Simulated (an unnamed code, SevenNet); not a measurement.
## Enthalpy of formation of zinc-blende ZnTe: levels of theory against measurement

Reference value: -0.61 eV/atom (measured, 298 K, no zero-point or thermal correction; as tabulated in Zhang et al. (2018), doi:10.1038/s41524-018-0065-z).

### Question
What do SevenNet-0, LDA, PBE, PBEsol, r²SCAN, B3LYP (VWN-RPA form), PBE0 give, and how far is each from the reference?

### Answer

| level (code) | value (eV/atom) | difference (eV/atom) |
|---|---|---|
| SevenNet-0 | -0.491 | +0.119 |
| LDA (unnamed code) | -0.395 | +0.215 |
| PBE (unnamed code) | -0.468 | +0.142 |
| PBEsol (unnamed code) | -0.403 | +0.207 |
| r²SCAN (unnamed code) | -0.568 | +0.042 |
| B3LYP (VWN-RPA form) (unnamed code) | -0.669 | -0.059 |
| PBE0 (unnamed code) | -0.627 | -0.017 |

Once the reference is moved by up to 0.030 eV/atom (a margin picked here for doubts on the reference and the settings, and for temperature and zero-point motion) and values within 0.010 eV/atom count as equal, the nearest can be PBE0 (-0.017 eV/atom) or r²SCAN (+0.042 eV/atom). By the same margin the farthest can be LDA (+0.215 eV/atom) or PBEsol (+0.207 eV/atom).

The reference isn't brought to a static lattice, while the calculations are for one, so the differences are not the levels' errors alone.  Density-functional levels without +SOC have no spin–orbit coupling, which shifts binding energies of heavy elements. r²SCAN and B3LYP: the tellurium that serves as reference has a cell well above its measured volume, by far the most under B3LYP (49.0 Å³/atom, against 36.4 under r²SCAN and 35.1 under PBE), so B3LYP's small difference rests on a badly described element. Each level is taken at its own relaxed cell. Cutoffs and k meshes differ between the levels. The unnamed code's density-functional and Hartree–Fock values are scalar-relativistic unless marked +SOC, with PAW data made under PBE.

Machine-learned potentials (SevenNet-0) are trained on DFT data: a solid inside that data is no test of them.

Differences are worked out from the printed values.

The unnamed code is a first-principles code.
